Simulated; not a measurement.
**Property card for BN**

BN:
```yaml
crystal:
  lattice:
    - [0.00000, 1.80485, 1.80485]
    - [1.80485, 0.00000, 1.80485]
    - [1.80485, 1.80485, 0.00000]
  atoms:
    - { symbol: N, position: [0.75000, 0.75000, 0.75000] }
    - { symbol: B, position: [0.00000, 0.00000, 0.00000] }
```

Space group F-43m (No. 216), zinc blende; conventional cell a = 3.610 Å, b = 3.610 Å, c = 3.610 Å, α = 90.00°, β = 90.00°, γ = 90.00°.

Method: r²SCAN (plane waves, PAW). Geometry: relaxed at this level of theory. Other levels are named where they apply.

### Cell and energy

```yaml
volume_per_atom: 5.88 Å³
density: 3.50 g/cm³
Formation energy from the elements (no fitted shifts): -1.31 eV/atom
```

### Electronic structure

```yaml
band_gap: 5.00 eV (indirect)
valence_band_maximum: at Γ
conduction_band_minimum: at X (3 equivalent valleys)
smallest_direct_gap_on_the_standard_path: 9.59 eV
electron_effective_mass: 0.29, 0.29, 0.87 mₑ (principal values)
Hole effective mass, band 1 of 3 at the edge: 0.51 along [100], 3.9 along [110], 1.2 along [111] (mₑ)
Hole effective mass, band 2 of 3 at the edge: 0.51 along [100], 0.51 along [110], 1.2 along [111] (mₑ)
Hole effective mass, band 3 of 3 at the edge: 0.48 along [100], 0.26 along [110], 0.23 along [111] (mₑ)
HSE06 gap on the r²SCAN cell: 5.79 eV
```

### Mechanics

```yaml
Bulk modulus (Birch–Murnaghan fit): 392 GPa
Pressure derivative B′: 3.6
```

### Charges

```yaml
bader_charges: N -2.26, B +2.26 e
```

Measured values beside these (the calculation is for a static lattice, so differences also hold thermal and zero-point effects unless the basis says static lattice):

```tsv
quantity	measured	r²SCAN	basis and source
gap (eV)	6.20	5.00; HSE06 5.79	room temperature; 300 K; as given in arXiv:1206.3780
a (Å)	3.593	3.610	static lattice; 0 K; corrected for zero-point motion; as given in Tamar Goldzak, Xiao Wang, Hong-Zhou Ye et al., The Journal of Chemical Physics (2022), arXiv:2208.04865
B₀ (GPa)	410	392	static lattice; 0 K; 0 K value with the zero-point phonon effect removed; as given in Daniel Mejia-Rodriguez, S. B. Trickey, Physical review. B. (2018), arXiv:1807.09216
```

The cell was relaxed with r²SCAN under the symmetry of its start. The references are the lowest solids computed at this level, not always the standard phases (solids in place of the gases).

Potentials: the later of the program's two PAW sets.
